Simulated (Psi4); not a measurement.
# C5H6 (2-methyl-1-buten-3-yne): wB97M-V/def2-SVP

What is the energy change on altering one bond length of C5H6 (2-methyl-1-buten-3-yne) at wB97M-V/def2-SVP? Input form: a Python script.

The calculation is run with Psi4 1.11.

1 further run of the same task is left out (set aside as unsound or not needed).

**Measured values to compare with.**

NIST CCCBDB quotes, for the gas: dipole moment 0.51 D.

How close the calculation comes is told below.

### 1 The molecule

The species is C5H6 (11 atoms), meant as a singlet with charge 0. As SMILES, `C#CC(=C)C`. The coordinates come from a PBE0-D4/def2-TZVP relaxation.

Bond lengths: C1–C2 1.203 Å, C2–C3 1.426 Å, C3–C4 1.335 Å, C3–C5 1.500 Å, C1–H6 1.064 Å, C4–H7 1.084 Å, C4–H8 1.082 Å, C5–H9 1.093 Å, C5–H10 1.093 Å, C5–H11 1.090 Å. Some angles: C1–C2–C3 177.6°, C2–C3–C4 120.8°, C2–C3–C5 116.1°, C4–C3–C5 123.1°, C2–C1–H6 179.2°, C3–C4–H7 120.7°, C3–C4–H8 121.4°, C3–C5–H9 110.6°, C3–C5–H10 110.6°, C3–C5–H11 110.8°.

### 2 A single-point energy at wB97M-V/def2-SVP

Contents of c5h6.xyz:

```xyz
11
C5H6
C     -1.345100     1.765600     1.023600
C     -0.786700     0.836000     0.502900
C     -0.073000    -0.237900    -0.105500
C     -0.718400    -1.309500    -0.570900
C      1.416500    -0.080200    -0.182900
H     -1.852900     2.580700     1.482100
H     -0.174900    -2.125300    -1.033200
H     -1.795300    -1.393800    -0.500600
H      1.842600     0.040200     0.816500
H      1.678700     0.815000    -0.752400
H      1.874100    -0.947800    -0.659100
```

Contents of run.py:

```python
import psi4

psi4.set_memory(1600000000)
psi4.set_num_threads(1)
psi4.set_output_file('c5h6.out', False)

with open('c5h6.xyz') as f:
    atoms = ''.join(f.readlines()[2:])
m = psi4.geometry('0 1\n' + atoms + 'symmetry c1\nno_reorient\nno_com')

options = {'basis': 'def2-SVP', 'reference': 'rks', 'puream': True, 'e_convergence': 1e-09, 'd_convergence': 1e-08, 'scf_type': 'pk', 'dft_radial_points': 99, 'dft_spherical_points': 590}
psi4.set_options(options)

energy_value, wavefunction = psi4.energy("WB97M-V", return_wfn=True)
print('E =', round(energy_value, 9))
```

Launch:

```console
$ python run.py
```

c5h6.out:

```text
[...]
  Running in c1 symmetry.
[...]
  Nuclear repulsion =  143.477209785200586
[...]
  Multiplicity = 1
[...]
  Nalpha       = 18
  Nbeta        = 18
[...]
    Number of basis functions: 100
[...]
   @RKS iter   1:  -193.63901708476160   -7.36431e-01   5.32666e-03 ADIIS/DIIS
[...]
   @RKS iter  13:  -193.80880030329701   -4.91696e-12   3.54643e-09 DIIS
[...]
    Orbital Energies [Eh]
    ---------------------
    Doubly Occupied:
       1A    -10.387649     2A    -10.361040     3A    -10.360077
       4A    -10.359712     5A    -10.355598     6A     -0.941172
       7A     -0.848912     8A     -0.806697     9A     -0.712845
      10A     -0.622048    11A     -0.587590    12A     -0.548730
      13A     -0.529121    14A     -0.488038    15A     -0.469020
      16A     -0.423070    17A     -0.376072    18A     -0.332544
[...]
  @RKS Final Energy:  -193.80880030329701
   => Energetics <=
    Nuclear Repulsion Energy =            143.4772097852005857
    One-Electron Energy =                -542.8997817973436213
    Two-Electron Energy =                 225.8115388231362317
    DFT Exchange-Correlation Energy =     -20.3392159985381582
    Empirical Dispersion Energy =           0.0000000000000000
    VV10 Nonlocal Energy =                  0.1414488842479752
    Total Energy =                       -193.8088003032970050
[...]
 Multipole Moments:
 ------------------------------------------------------------------------------------
     Multipole            Electronic (a.u.)      Nuclear  (a.u.)        Total (a.u.)
 ------------------------------------------------------------------------------------
 L = 1.  Multiply by 2.5417464519 to convert [e a0] to [Debye]
 Dipole X            :         14.2797007          -14.1122857            0.1674150
 Dipole Y            :         -9.1467519            9.0952518           -0.0515001
 Dipole Z            :         -6.3861650            6.3428657           -0.0432993
 Magnitude           :                                                    0.1804297
[...]
```

The script printed:

```text
E = -193.808800303
```

It took 4.1 min on 1 thread of Intel Xeon Platinum 8488C (Sapphire Rapids), shared host; peak memory 0.91 GiB.

### 3 The distorted shape, same level

Contents of c5h6.xyz:

```xyz
11
C5H6
C     -1.701933     2.302525     1.327786
C     -1.143533     1.372925     0.807086
C     -0.073000    -0.237900    -0.105500
C     -0.718400    -1.309500    -0.570900
C      1.416500    -0.080200    -0.182900
H     -2.209733     3.117625     1.786286
H     -0.174900    -2.125300    -1.033200
H     -1.795300    -1.393800    -0.500600
H      1.842600     0.040200     0.816500
H      1.678700     0.815000    -0.752400
H      1.874100    -0.947800    -0.659100
```

Contents of run.py:

```python
import psi4

psi4.set_memory('1600 MB')
psi4.set_num_threads(1)
psi4.core.set_output_file('c5h6.out', False)

with open('c5h6.xyz') as f:
    atoms = ''.join(f.readlines()[2:])
geom = psi4.geometry('0 1\n' + atoms + 'symmetry c1\nno_reorient\nno_com')

psi4.set_options({
    'basis': 'def2-SVP',
    'reference': 'rks',
    'puream': True,
    'e_convergence': 1e-09,
    'd_convergence': 1e-08,
    'scf_type': 'pk',
    'dft_radial_points': 99,
    'dft_spherical_points': 590,
})

e, wfn = psi4.energy("wb97m-v", return_wfn=True)
print(f'wb97m-v energy: {e:.10f} Eh')
for k, v in sorted(psi4.core.scalar_variables().items()):
    print(f'{k:45s} {v:18.10f}')
```

Launch:

```console
$ python run.py
```

c5h6.out:

```text
[...]
  Running in c1 symmetry.
[...]
  Nuclear repulsion =  130.721473144897374
[...]
  Multiplicity = 1
[...]
  Nalpha       = 18
  Nbeta        = 18
[...]
    Number of basis functions: 100
[...]
   @RKS iter   1:  -193.50948803478713   -1.20714e+00   5.74301e-03 ADIIS/DIIS
[...]
   @RKS iter  13:  -193.69486370986880   -2.98428e-12   4.51739e-09 DIIS
[...]
    Orbital Energies [Eh]
    ---------------------
    Doubly Occupied:
       1A    -10.450508     2A    -10.379036     3A    -10.378979
       4A    -10.370224     5A    -10.341576     6A     -0.926048
       7A     -0.835657     8A     -0.819539     9A     -0.655551
      10A     -0.619217    11A     -0.579061    12A     -0.550327
      13A     -0.536580    14A     -0.491079    15A     -0.432383
      16A     -0.388206    17A     -0.368499    18A     -0.360843
[...]
  @RKS Final Energy:  -193.69486370986880
   => Energetics <=
    Nuclear Repulsion Energy =            130.7214731448973737
    One-Electron Energy =                -517.3052997387466121
    Two-Electron Energy =                 212.9295441952496617
    DFT Exchange-Correlation Energy =     -20.1833785686424889
    Empirical Dispersion Energy =           0.0000000000000000
    VV10 Nonlocal Energy =                  0.1427972573733153
    Total Energy =                       -193.6948637098687982
[...]
 Multipole Moments:
 ------------------------------------------------------------------------------------
     Multipole            Electronic (a.u.)      Nuclear  (a.u.)        Total (a.u.)
 ------------------------------------------------------------------------------------
 L = 1.  Multiply by 2.5417464519 to convert [e a0] to [Debye]
 Dipole X            :         23.4100672          -22.8784021            0.5316651
 Dipole Y            :        -22.8470631           22.2855874           -0.5614756
 Dipole Z            :        -14.1504468           13.8156327           -0.3348140
 Magnitude           :                                                    0.8426287
[...]
```

The script printed:

```text
wb97m-v energy: -193.6948637099 Eh
CURRENT ENERGY                                   -193.6948637099
CURRENT REFERENCE ENERGY                         -193.6948637099
DD SOLVATION ENERGY                                 0.0000000000
DFT FUNCTIONAL TOTAL ENERGY                      -193.6948637099
DFT TOTAL ENERGY                                 -193.6948637099
DFT VV10 ENERGY                                     0.1427972574
DFT XC ENERGY                                     -20.1833785686
GRID ELECTRONS ALPHA                               17.9999996525
GRID ELECTRONS BETA                                17.9999996525
GRID ELECTRONS TOTAL                               35.9999993050
NUCLEAR REPULSION ENERGY                          130.7214731449
ONE-ELECTRON ENERGY                              -517.3052997387
PCM POLARIZATION ENERGY                             0.0000000000
PE ENERGY                                           0.0000000000
SCF ITERATION ENERGY                             -193.6948637099
SCF ITERATIONS                                     13.0000000000
SCF TOTAL ENERGY                                 -193.6948637099
TWO-ELECTRON ENERGY                               212.9295441952
XC GRID RADIAL POINTS                              99.0000000000
XC GRID SPHERICAL POINTS                          590.0000000000
XC GRID TOTAL POINTS                           605506.0000000000
```

It took 3.8 min on 1 thread of Intel Xeon Platinum 8488C (Sapphire Rapids), shared host; peak memory 0.93 GiB.

### 4 Results

At wB97M-V/def2-SVP:

| quantity | value |
| --- | --- |
| first shape: total energy | -193.80880 Eh |
| first shape: dipole moment | 0.46 D |
| first shape: HOMO energy | -9.05 eV |
| first shape: LUMO energy | 1.60 eV |
| first shape: HOMO–LUMO gap | 10.65 eV |
| distorted shape: total energy | -193.69486 Eh |
| distorted shape: dipole moment | 2.14 D |
| distorted shape: HOMO energy | -9.82 eV |
| distorted shape: LUMO energy | 0.87 eV |
| distorted shape: HOMO–LUMO gap | 10.69 eV |
| energy change with the C2–C3 bond stretched from 1.426 to 2.139 Å | 3.100 eV |

**Reading.** With the C2–C3 bond stretched from 1.426 to 2.139 Å the energy rises by 3.10 eV (299 kJ/mol). The first shape isn't relaxed at this level, so the change isn't measured from a minimum. Experiment gives 0.51 D for the dipole moment (NIST CCCBDB), so the computed value is 0.05 D (10 %) too low.
